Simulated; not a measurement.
According to LDA in a plane-wave PAW code, BaZrO3 in the cubic perovskite structure (Pm-3m) relaxes to a = 4.147 Å. Ba has 12 nearest neighbours from 2.93 Å (cuboctahedral); Zr has 6 nearest neighbours from 2.07 Å (octahedral). Against the elements it lies at -336 kJ/mol of atoms, with no fitted shifts.

The Kohn–Sham gap is 3.20 eV (indirect). The valence maximum lies at R and the conduction minimum at Γ.

The bulk modulus is 175 GPa. The relaxed-ion elastic constants in GPa are C11 = 351, C12 = 87.4, C44 = 87.9. The elastic constants imply a Debye temperature near 547 K. Perturbation theory gives ε∞ = 4.91. Letting the ions move raises it to ε0 = 71.0. Born charges are Ba +2.75, Zr +6.10, O -2.95 e. The phonon dispersion is unstable, down to 75i cm⁻¹. Without the LO–TO term the highest mode at Γ lies at 65.3 meV.

Measured, for comparison: gap (eV) 5.30 [optical gap; temperature not stated; as given in Woong-Jhae Lee, Hyung Joon Kim, Jeonghun Kang et al., Annual Review of Materials Research (2017), arXiv:1707.09778] against 3.20 (no spin–orbit coupling); a (Å) 4.191 [temperature not stated; as given in arXiv:1010.1170] against 4.147; B₀ (GPa) 189 [temperature not stated; as given in M. Sepliarsky, R. Machado, S. Tinte et al., Physical review. B. (2023), arXiv:2212.03924] against 175. The calculation is for a static lattice.

The LDA relaxation kept the symmetry of its start. No spin polarisation was allowed. The references are the lowest solids computed at this level, not always the standard phases (solids in place of the gases). Scalar-relativistic: spin–orbit coupling is off unless named, which matters more the heavier the elements.

Potentials: the later of the program's two PAW sets.
